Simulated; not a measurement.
# AlSiH (singlet): correlated methods under varied settings at scale of all distances = 1.485

What do other methods and options give for AlSiH (singlet) at this geometry, and how long do they take?

The runs use an electronic-structure code, Gaussian basis; the settings change from run to run.

34 further runs of the same task are left out: 30 that didn't finish, 4 set aside as unsound or not needed. Runs told in other sessions of the task aren't counted.

**1. What is computed**

The geometry derives from a PBE0/def2-TZVP stationary point (not a proven minimum). All distances are scaled together.

3 atoms, charge 0, spin multiplicity 1.

Atoms are counted from 1 here; the program's logs count them from 0.

No contacts short enough for the rule that draws bonds.

**2. CISD/6-31G**

Input file in.yaml:

```yaml
crystal:
  periodic: [false, false, false]
  atoms:
    - {symbol: Si, position_ang: [0.000000, -0.098025, 1.897399]}
    - {symbol: Al, position_ang: [0.000000, 0.021319, -2.030873]}
    - {symbol: H, position_ang: [0.000000, 2.160695, 1.494799]}
basis:
  gaussian: {orbitals: 6-31G}
hamiltonian: {pseudopotentials: {relativity: none}}
correlation: {active_space: {ras: {orbitals: [4, 0, 14], electrons: 8, max_holes: 2, max_particles: 2}, fixed_orbitals: true}}
output: {forces: true}
```

Command:

```bash
$ dft run in.yaml --threads 1 --pin off --events-out ev --progress --plain --max-ram 2393MiB
```

The log of the run:

```text
Functional definition: HF
  name "HF"
  cite "Fock, Z. Phys. 61, 126 (1930) doi:10.1007/BF01340294"
  parent pbe
  exchange = exact_x
  correlation = 0
310 factors; integrals over basis functions are off by at most 1.7e-4 eV
mean field evaluation 1: about -14453.3300 eV, gradient 6.7e0 eV
mean field evaluation 2: about -14453.3303 eV, gradient 6.6e0 eV
mean field evaluation 4: about -14453.8644 eV, gradient 6.8e-1 eV
mean field evaluation 8: about -14453.8726 eV, gradient 2.8e-4 eV
mean field evaluation 16: about -14453.7129 eV, gradient 1.7e0 eV
mean field -14453.87255083 eV, -531.1700190564 hartree, gradient 6.5e-6 eV, S^2 0.000000; 4 other end points of the search recorded, 0 dependent functions left out
reference -14453.87255083 eV, -531.1700190564 hartree; 14, 14 occupied and 14, 14 virtual orbitals, 310 factors
state -14456.85825429 eV, -531.2797416347 hartree
the calculation of the forces begins
Total energy: -14456.85825429 eV, -531.2797416347 hartree
Atom 0 at     0.000000    -0.098025     1.897399 Å, force     0.000000     2.211372    -1.335305 eV/Å
Atom 1 at     0.000000     0.021319    -2.030873 Å, force     0.000000    -0.040580     0.926770 eV/Å
Atom 2 at     0.000000     2.160695     1.494799 Å, force    -0.000000    -2.170792     0.408534 eV/Å
Dipole moment:    -0.000000    -0.305306    -0.635852 e Å
```

It took 0.6 s on 1 thread of Arm Neoverse V1, shared host.

From the report: 2,549 determinants.

**3. BCCD(T) on UHF/6-31G**

Input file in.yaml:

```yaml
crystal:
  periodic: [false, false, false]
  atoms:
    - {symbol: Si, position_ang: [0.000000, -0.098025, 1.897399]}
    - {symbol: Al, position_ang: [0.000000, 0.021319, -2.030873]}
    - {symbol: H, position_ang: [0.000000, 2.160695, 1.494799]}
basis:
  gaussian: {orbitals: 6-31G, fitting: {mean_field: def2-universal-jkfit}}
magnetization: {spin_polarized: true, initial_magnetization: 0}
correlation: {method: bccd_t, electrons: valence}
```

The command is unchanged.

The log of the run:

```text
Functional definition: HF
  name "HF"
  cite "Fock, Z. Phys. 61, 126 (1930) doi:10.1007/BF01340294"
  parent pbe
  exchange = exact_x
  correlation = 0
274 factors; integrals over basis functions are off by at most 1.4e-1 eV
mean field evaluation 1: about -14453.3307 eV, gradient 4.7e0 eV
mean field evaluation 2: about -14453.8329 eV, gradient 1.4e0 eV
mean field evaluation 4: about -14453.8716 eV, gradient 2.3e-1 eV
mean field evaluation 8: about -14454.0329 eV, gradient 1.0e0 eV
mean field evaluation 16: about -14454.6927 eV, gradient 1.3e-2 eV
mean field evaluation 32: about -14454.6264 eV, gradient 2.2e-2 eV
mean field evaluation 64: about -14453.3000 eV, gradient 4.9e0 eV
mean field evaluation 96: about -14454.7134 eV, gradient 1.7e-1 eV
mean field evaluation 128: about -14454.6065 eV, gradient 1.8e0 eV
mean field evaluation 160: about -14454.7423 eV, gradient 3.4e-1 eV
mean field evaluation 192: about -14453.9984 eV, gradient 1.9e-2 eV
mean field evaluation 224: about -14453.5442 eV, gradient 1.5e0 eV
mean field evaluation 256: about -14454.6264 eV, gradient 2.5e-4 eV
mean field evaluation 288: about -14454.5860 eV, gradient 7.4e-2 eV
mean field evaluation 320: about -14454.6049 eV, gradient 3.2e-2 eV
mean field evaluation 352: about -14454.3794 eV, gradient 5.9e-4 eV
mean field evaluation 384: about -14454.2305 eV, gradient 1.6e-3 eV
mean field evaluation 416: about -14453.7355 eV, gradient 2.0e-1 eV
mean field evaluation 448: about -14453.6421 eV, gradient 1.4e-1 eV
mean field evaluation 480: about -14454.0611 eV, gradient 5.7e-2 eV
mean field evaluation 512: about -14454.0709 eV, gradient 3.0e-2 eV
mean field evaluation 544: about -14451.3016 eV, gradient 5.5e0 eV
mean field evaluation 576: about -14453.1806 eV, gradient 3.0e-3 eV
mean field evaluation 608: about -14452.7995 eV, gradient 6.9e-2 eV
mean field evaluation 640: about -14451.7029 eV, gradient 2.8e0 eV
mean field evaluation 672: about -14452.4964 eV, gradient 2.2e-3 eV
mean field evaluation 704: about -14452.5575 eV, gradient 3.5e-1 eV
mean field evaluation 736: about -14452.5034 eV, gradient 3.4e-1 eV
mean field evaluation 768: about -14452.1882 eV, gradient 3.2e-2 eV
mean field evaluation 800: about -14451.2503 eV, gradient 1.5e-3 eV
mean field evaluation 832: about -14454.2447 eV, gradient 1.4e-3 eV
mean field evaluation 864: about -14454.3126 eV, gradient 5.3e-2 eV
mean field evaluation 896: about -14454.3025 eV, gradient 1.9e0 eV
mean field evaluation 928: about -14454.3794 eV, gradient 5.9e-4 eV
mean field -14454.86425343 eV, -531.2064634546 hartree, gradient 2.4e-6 eV, S^2 1.477426; 48 other end points of the search recorded, 0 dependent functions left out
determinant -14454.86425343 eV, -531.2064634546 hartree, with singles and doubles -14457.22668925 eV, -531.2932813698 hartree
determinant -14454.69271936 eV, -531.2001596940 hartree, with singles and doubles -14457.17017850 eV, -531.2912046380 hartree
determinant -14454.67239321 eV, -531.1994127215 hartree, with singles and doubles -14456.94277013 eV, -531.2828475345 hartree
determinant -14454.62642818 eV, -531.1977235381 hartree, with singles and doubles -14457.23446658 eV, -531.2935671813 hartree
determinant -14454.60534591 eV, -531.1969487788 hartree, with singles and doubles -14456.83753122 eV, -531.2789800759 hartree
determinant -14454.58542262 eV, -531.1962166115 hartree, with singles and doubles -14456.77835929 eV, -531.2768055475 hartree
determinant -14454.56080813 eV, -531.1953120457 hartree, with singles and doubles -14456.76119423 eV, -531.2761747431 hartree
determinant -14454.44358128 eV, -531.1910040383 hartree, with singles and doubles -14457.18928937 eV, -531.2919069496 hartree
determinant -14454.37943813 eV, -531.1886468210 hartree, with singles and doubles -14456.93829731 eV, -531.2826831613 hartree
determinant -14454.31298298 eV, -531.1862046393 hartree, with singles and doubles -14456.97025434 eV, -531.2838575606 hartree
determinant -14454.30228809 eV, -531.1858116095 hartree, with singles and doubles -14456.82849332 eV, -531.2786479391 hartree
determinant -14454.26309225 eV, -531.1843711888 hartree, with singles and doubles -14456.74900512 eV, -531.2757268016 hartree
determinant -14454.24465788 eV, -531.1836937381 hartree, with singles and doubles -14456.85159612 eV, -531.2794969515 hartree
determinant -14454.23048097 eV, -531.1831727465 hartree, with singles and doubles -14456.74849453 eV, -531.2757080378 hartree
determinant -14454.18048815 eV, -531.1813355442 hartree, with singles and doubles -14456.81438444 eV, -531.2781294475 hartree
determinant -14454.15914419 eV, -531.1805511682 hartree, with singles and doubles -14456.77926598 eV, -531.2768388677 hartree
determinant -14454.07510713 eV, -531.1774628629 hartree, with singles and doubles -14455.69114344 eV, -531.2368511021 hartree
determinant -14454.04295824 eV, -531.1762814132 hartree, with singles and doubles -14455.57450673 eV, -531.2325647822 hartree
determinant -14453.74086644 eV, -531.1651797444 hartree, with singles and doubles -14455.07408214 eV, -531.2141745174 hartree
determinant -14453.71439934 eV, -531.1642070961 hartree, with singles and doubles -14456.02479935 eV, -531.2491127304 hartree
determinant -14453.63879619 eV, -531.1614287317 hartree, with singles and doubles -14455.44900527 eV, -531.2279526883 hartree
determinant -14453.26179664 eV, -531.1475742539 hartree, with singles and doubles -14455.82881940 eV, -531.2419106001 hartree
determinant -14453.18060741 eV, -531.1445906045 hartree, with singles and doubles -14454.87882374 eV, -531.2069989035 hartree
determinant -14452.80322187 eV, -531.1307219419 hartree, with singles and doubles -14454.83340969 eV, -531.2053299680 hartree
determinant -14452.75960251 eV, -531.1291189599 hartree, with singles and doubles -14454.33506067 eV, -531.1870159795 hartree
determinant -14452.56532943 eV, -531.1219795559 hartree, with singles and doubles -14454.40995134 eV, -531.1897681608 hartree
determinant -14452.49639608 eV, -531.1194463020 hartree, with singles and doubles -14454.60537753 eV, -531.1969499408 hartree
determinant -14452.49063753 eV, -531.1192346791 hartree, with singles and doubles -14454.02120032 eV, -531.1754818244 hartree
determinant -14452.43091570 eV, -531.1170399424 hartree, with singles and doubles -14453.91401687 eV, -531.1715429050 hartree
determinant -14452.40990100 eV, -531.1162676665 hartree, with singles and doubles -14454.33258096 eV, -531.1869248518 hartree
determinant -14452.18375763 eV, -531.1079570510 hartree, with singles and doubles -14454.18521770 eV, -531.1815093517 hartree
determinant -14454.86425343 eV, -531.2064634546 hartree, with singles and doubles -14457.26144132 eV, -531.2945584849 hartree
determinant -14454.69271936 eV, -531.2001596940 hartree, with singles and doubles -14457.26726295 eV, -531.2947724257 hartree
determinant -14454.67239321 eV, -531.1994127215 hartree, with singles and doubles -14457.04475592 eV, -531.2865954432 hartree
determinant -14454.62642818 eV, -531.1977235381 hartree, with singles and doubles -14457.28412302 eV, -531.2953920217 hartree
determinant -14454.60534591 eV, -531.1969487788 hartree, with singles and doubles -14456.86030069 eV, -531.2798168386 hartree
determinant -14454.58542262 eV, -531.1962166115 hartree, with singles and doubles -14456.81273588 eV, -531.2780688639 hartree
determinant -14454.56080813 eV, -531.1953120457 hartree, with singles and doubles -14456.77989003 eV, -531.2768618014 hartree
determinant -14454.44358128 eV, -531.1910040383 hartree, with singles and doubles -14457.33910817 eV, -531.2974126889 hartree
determinant -14454.37943813 eV, -531.1886468210 hartree, with singles and doubles -14457.14626830 eV, -531.2903259544 hartree
determinant -14454.31298298 eV, -531.1862046393 hartree, with singles and doubles -14457.10927512 eV, -531.2889664801 hartree
determinant -14454.30228809 eV, -531.1858116095 hartree, with singles and doubles -14456.87477559 eV, -531.2803487813 hartree
determinant -14454.26309225 eV, -531.1843711888 hartree, with singles and doubles -14456.81130299 eV, -531.2780162062 hartree
determinant -14454.24465788 eV, -531.1836937381 hartree, with singles and doubles -14456.86733203 eV, -531.2800752354 hartree
determinant -14454.23048097 eV, -531.1831727465 hartree, with singles and doubles -14456.77765779 eV, -531.2767797678 hartree
determinant -14454.18048815 eV, -531.1813355442 hartree, with singles and doubles -14456.81426070 eV, -531.2781249001 hartree
determinant -14454.15914419 eV, -531.1805511682 hartree, with singles and doubles -14456.77924560 eV, -531.2768381187 hartree
10 core orbitals not correlated: weight in the atoms' cores, before any rotation towards them, 1.000 or more for the frozen orbitals, at most 0.000 for the correlated occupied ones
reference -14454.86425343 eV, -531.2064634546 hartree; 4, 4 occupied and 14, 14 virtual orbitals, 274 factors
second order -1.18551952 eV of doubles, -0.00000000 eV of singles
cycle   1  -2.52928980 eV  change   -1.3e-1 eV  update   5.9e-2
cycle   2  -2.44217352 eV  change    8.7e-2 eV  update   2.9e-2
cycle   3  -2.39896801 eV  change    4.3e-2 eV  update   1.6e-2
cycle   4  -2.39127923 eV  change    7.7e-3 eV  update   8.8e-3
cycle   5  -2.39456637 eV  change   -3.3e-3 eV  update   5.4e-3
cycle   6  -2.39874235 eV  change   -4.2e-3 eV  update   3.5e-3
cycle   7  -2.40090978 eV  change   -2.2e-3 eV  update   2.3e-3
cycle   8  -2.40164148 eV  change   -7.3e-4 eV  update   1.7e-3
cycle   9  -2.40283226 eV  change   -1.2e-3 eV  update   1.3e-3
cycle  10  -2.40438562 eV  change   -1.6e-3 eV  update   1.1e-3
cycle  11  -2.40497861 eV  change   -5.9e-4 eV  update   7.3e-4
cycle  12  -2.40483641 eV  change    1.4e-4 eV  update   5.2e-4
cycle  13  -2.40493951 eV  change   -1.0e-4 eV  update   4.0e-4
cycle  14  -2.40527515 eV  change   -3.4e-4 eV  update   3.3e-4
cycle  15  -2.40543201 eV  change   -1.6e-4 eV  update   2.7e-4
cycle  16  -2.40550879 eV  change   -7.7e-5 eV  update   2.0e-4
cycle  17  -2.40555281 eV  change   -4.4e-5 eV  update   1.4e-4
cycle  18  -2.40567868 eV  change   -1.3e-4 eV  update   8.9e-5
cycle  19  -2.40582765 eV  change   -1.5e-4 eV  update   6.2e-5
cycle  20  -2.40590335 eV  change   -7.6e-5 eV  update   4.2e-5
cycle  21  -2.40590456 eV  change   -1.2e-6 eV  update   2.7e-5
cycle  22  -2.40588787 eV  change    1.7e-5 eV  update   1.6e-5
cycle  23  -2.40588395 eV  change    3.9e-6 eV  update   1.2e-5
cycle  24  -2.40589031 eV  change   -6.4e-6 eV  update   9.8e-6
cycle  25  -2.40589452 eV  change   -4.2e-6 eV  update   6.2e-6
cycle  26  -2.40589377 eV  change    7.6e-7 eV  update   3.5e-6
perturbative correction -0.09146701 eV, -0.0033613506 hartree
WARN: in the space of 8 natural orbitals, full CI finds another state of this spin 0.187 eV below this run's state, or below the method's energy where it doesn't find this run's state
WARN: the results are in doubt because among natural orbitals full CI differs from the method by +0.204 eV
Total energy: -14457.36161420 eV, -531.2982397704 hartree
In doubt: among natural orbitals full CI differs from the method by +0.204 eV
```

Wall time 8 s (1 thread of Arm Neoverse V1, shared host).

From the report: ⟨S²⟩ of the determinant 1.477 (pure singlet: 0.00); correlation -2.4974 eV; largest double amplitude 0.25. Mind the lines of doubt at the end of the log.

(Continued in part 2 of 2.)
